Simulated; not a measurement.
# Si2H4S: inputs that go wrong

3 inputs were typed for Si2H4S. Each is run as it stands; the log then has to tell whether the result can be used.

Method: the settings change from run to run; program: unnamed code, Gaussian basis.

**1. The molecule**

An earlier PBE0-D4 in a triple-zeta def2 set relaxation fixed the geometry.

SMILES `[SiH2]1[SiH2]S1`, 7 atoms, charge 0, spin multiplicity 1.

Atoms are counted from 1 here; the program's logs count them from 0.

Bond lengths: Si1–Si2 2.244 Å, Si1–S3 2.151 Å, Si1–H4 1.482 Å, Si1–H5 1.482 Å, Si2–S3 2.151 Å, Si2–H6 1.482 Å, Si2–H7 1.482 Å. Angles: Si2–Si1–S3 58.6°, Si2–Si1–H4 122.3°, Si2–Si1–H5 122.3°, S3–Si1–H4 115.1°, S3–Si1–H5 115.1°, H4–Si1–H5 111.8°, Si1–Si2–S3 58.6°, Si1–Si2–H6 122.3°, Si1–Si2–H7 122.3°, S3–Si2–H6 115.1°, S3–Si2–H7 115.1°, H6–Si2–H7 111.8°, Si1–S3–Si2 62.9°.

Coordinates:

```
atom    x (Å)    y (Å)    z (Å)
 Si1  -0.8813  -0.1997  -0.6729
 Si2   0.8312   0.4039   0.6452
  S3   0.5053  -1.6517   0.1003
  H4  -2.2676  -0.3198  -0.1638
  H5  -0.8497  -0.0199  -2.1433
  H6   0.6527   0.7096   2.0841
  H7   2.0707   1.0095   0.1046
```

**2. Attempt 1**

in.yaml

```yaml
crystal:
  periodic: [false, false, false]
  atoms:
    - {symbol: Si, position_ang: [-0.928649, -0.228260, -0.794664]}
    - {symbol: Si, position_ang: [1.016401, 0.303050, 0.781971]}
    - {symbol: S, position_ang: [0.529247, -1.687872, 0.227328]}
    - {symbol: H, position_ang: [-2.246728, -0.422550, -0.067529]}
    - {symbol: H, position_ang: [-0.604322, 0.055905, -2.035249]}
    - {symbol: H, position_ang: [0.631870, 0.784646, 2.114662]}
    - {symbol: H, position_ang: [2.124134, 1.146452, -0.081354]}
basis:
  gaussian: {orbitals: ANO-RCC-VTZP}
hamiltonian: {xc: {name: LC-wPBE}}
relax: {f_tol: 0.0001, max_steps: 2}
output: {forces: true}
```

The run is started by

```bash
$ dft run in.yaml --threads 2 --pin off --events-out ev --progress --plain --max-ram 4352MiB
```

Output:

```text
Functional definition: LC-wPBE
  name "LC-wPBE"
  cite "Vydrov & Scuseria, J. Chem. Phys. 125, 234109 (2006) doi:10.1063/1.2409292"
  cite "Heyd & Scuseria, J. Chem. Phys. 120, 7274 (2004) doi:10.1063/1.1668634"
  cite "Ernzerhof & Perdew, J. Chem. Phys. 109, 3313 (1998) doi:10.1063/1.476928"
  cite "Perdew, Burke & Ernzerhof, Phys. Rev. Lett. 77, 3865 (1996) doi:10.1103/PhysRevLett.77.3865"
  parent pbe
  parameter omega = 0.4/bohr
  exchange = pbe_x_sr(omega) + exact_x_lr(omega)
  correlation = pbe_c
1250 factors; their error is unknown
575 factors; integrals over basis functions are off by at most 2.0e-5 eV
mean field evaluation 1: about -26709.9512 eV, gradient 1.4e1 eV
mean field evaluation 2: about -26710.5713 eV, gradient 9.0e0 eV
mean field evaluation 4: about -26710.8078 eV, gradient 3.2e-1 eV
mean field evaluation 8: about -26710.8072 eV, gradient 3.5e-2 eV
mean field evaluation 16: about -26710.7492 eV, gradient 5.2e-5 eV
mean field -26710.74919183 eV, -981.6019276037 hartree, gradient 5.2e-5 eV, S^2 0.000000; 0 other end points of the search recorded, 0 dependent functions left out
the calculation of the forces begins
reference -26710.74919184 eV, -981.6019276040 hartree; 24, 24 occupied and 134, 134 virtual orbitals, 1250 factors
relax step   1: F+E_penalty+E_count = -26710.74919183 eV  Δ(F+E_penalty+E_count) = +0.000e0 eV  max|allowed force component| = 7.582e0 eV/Å  Δτ_max = 0.0000 Å  (29 SCF iters, accepted)
these checks for a lower state are left out or cut short: starts, cluster_reference, orbital_swaps, neighbouring_geometries, increment
1250 factors; their error is unknown
575 factors; integrals over basis functions are off by at most 1.5e-5 eV
mean field -26712.17568707 eV, -981.6543503369 hartree, gradient 1.3e-5 eV, S^2 0.000000; 0 other end points of the search recorded, 0 dependent functions left out
the calculation of the forces begins
reference -26712.17568708 eV, -981.6543503372 hartree; 24, 24 occupied and 134, 134 virtual orbitals, 1250 factors
relax step   2: F+E_penalty+E_count = -26712.17568707 eV  Δ(F+E_penalty+E_count) = -1.426e0 eV  max|allowed force component| = 1.659e0 eV/Å  Δτ_max = 0.1948 Å  (35 SCF iters, accepted)
Error: geometry relaxation did not converge after 2 steps: max|allowed force component| = 1.66e0 eV/Å (threshold 1.0e-4). Raise `relax.max_steps` over both its present limit and 2, loosen `relax.f_tol`, or start from a geometry closer to equilibrium. Where this run's directory can be resumed (`checkpoint.write`), a resume goes on for up to `relax.max_steps` more
```

Wall time 13 s (2 threads of Intel Xeon 6975P-C, shared host); peak memory 0.4 GiB.

What is wrong: The run did not converge. The relaxation is allowed too few steps for its threshold. The start was also shaken off the relaxed geometry, so there is far to go. To mend it, raise relax.max_steps.

**3. Attempt 2**

in.yaml

```yaml
crystal:
  periodic: [false, false, false]
  atoms:
    - {symbol: Si, position_ang: [-0.881303, -0.199717, -0.672903]}
    - {symbol: Si, position_ang: [0.831158, 0.403936, 0.645243]}
    - {symbol: S, position_ang: [0.505252, -1.651660, 0.100342]}
    - {symbol: H, position_ang: [-2.267638, -0.319827, -0.163836]}
    - {symbol: H, position_ang: [-0.849711, -0.019941, -2.143337]}
    - {symbol: H, position_ang: [0.652724, 0.709600, 2.084071]}
    - {symbol: H, position_ang: [2.070717, 1.009508, 0.104620]}
basis:
  gaussian: {orbitals: 6-31G}
magnetization: {spin_polarized: true, initial_magnetization: 1}
hamiltonian: {xc: {name: CAM-B3LYP}, dispersion: d3bj}
accuracy: high
output: {forces: true}
```

Launched as before.

Output:

```text
Error: a molecule whose nuclei and cores have a total charge of 48 cannot have a net charge of 0 together with 1 unpaired electrons
```

Run time: 0.05 s. Hardware: 2 threads of Intel Xeon 6975P-C, shared host.

What is wrong: The program refused the input. The number of unpaired electrons doesn't fit the electron count. To mend it, make charge and initial_magnetization agree: an even electron count takes an even number of unpaired electrons.

**4. Attempt 3**

in.yaml

```yaml
crystal:
  periodic: [false, false, false]
  atoms:
    - {symbol: Si, position_ang: [-0.725256, -0.250742, -0.796127]}
    - {symbol: Si, position_ang: [0.868620, 0.399892, 0.543087]}
    - {symbol: S, position_ang: [0.617759, -1.483131, 0.078096]}
    - {symbol: H, position_ang: [-2.232016, -0.297208, 0.020541]}
    - {symbol: H, position_ang: [-0.868101, -0.100526, -2.232500]}
    - {symbol: H, position_ang: [0.651697, 0.813189, 2.025774]}
    - {symbol: H, position_ang: [2.007433, 1.088503, 0.140313]}
basis:
  gaussian: {orbitals: def2-mTZVPP, fitting: {mean_field: cc-pVTZ-jkfit}}
hamiltonian: {xc: {name: TPSS}}
scf: {lower_state_search: light}
```

Same command.

Output:

```text
Error: YAML parse error: error: line 13 column 19: hamiltonian.xc: no functional is named "TPSS"; the names, which are not case-sensitive, are SVWN5, SPW92, PBE, PBE0, PBEsol, revPBE, revPBE0, RPBE, rPW86-PBE, HSE06, wPBEh, LC-wPBE, HISS, HF, BLYP, B3LYP, B3LYP5, BHLYP, CAM-B3LYP, r2SCAN, r2SCANh, r2SCAN0, r2SCAN50, B97, wB97, wB97X, wB97X-V, B97M-V, wB97M-V, B2PLYP, B2GP-PLYP, PBE0-DH, PBE-QIDH
  --> <input>:13:19
   |
11 | basis:
12 |   gaussian: {orbitals: def2-mTZVPP, fitting: {mean_field: cc-pVTZ-jkfit}}
13 | hamiltonian: {xc: {name: TPSS}}
   |                   ^ hamiltonian.xc: no functional is named "TPSS"; the names, which are not case-sensitive, are SVWN5, SPW92, PBE, PBE0, PBEsol, revPBE, revPBE0, RPBE, rPW86-PBE, HSE06, wPBEh, LC-wPBE, HISS, HF, BLYP, B3LYP, B3LYP5, BHLYP, CAM-B3LYP, r2SCAN, r2SCANh, r2SCAN0, r2SCAN50, B97, wB97, wB97X, wB97X-V, B97M-V, wB97M-V, B2PLYP, B2GP-PLYP, PBE0-DH, PBE-QIDH
14 | scf: {lower_state_search: light}
   |
```

Run time: 0.05 s. Hardware: 2 threads of Intel Xeon 6975P-C, shared host.

What is wrong: Refused before any calculation. The method's name isn't one that the program takes here. Its coordinates are also moved off the relaxed structure. Fix: name a functional that the program knows.

**5. How the tries ended**

```
attempt                 level          ended                                                            cause    time
      1  LC-wPBE/ANO-RCC-VTZP  not converged        the relaxation is allowed too few steps for its threshold    13 s
      2       CAM-B3LYP/6-31G        refused  the number of unpaired electrons doesn't fit the electron count  0.05 s
      3      TPSS/def2-mTZVPP        refused          the method's name isn't one that the program takes here  0.05 s
```

In words: 1 not converged, 2 refused. A refusal costs next to no computing time.
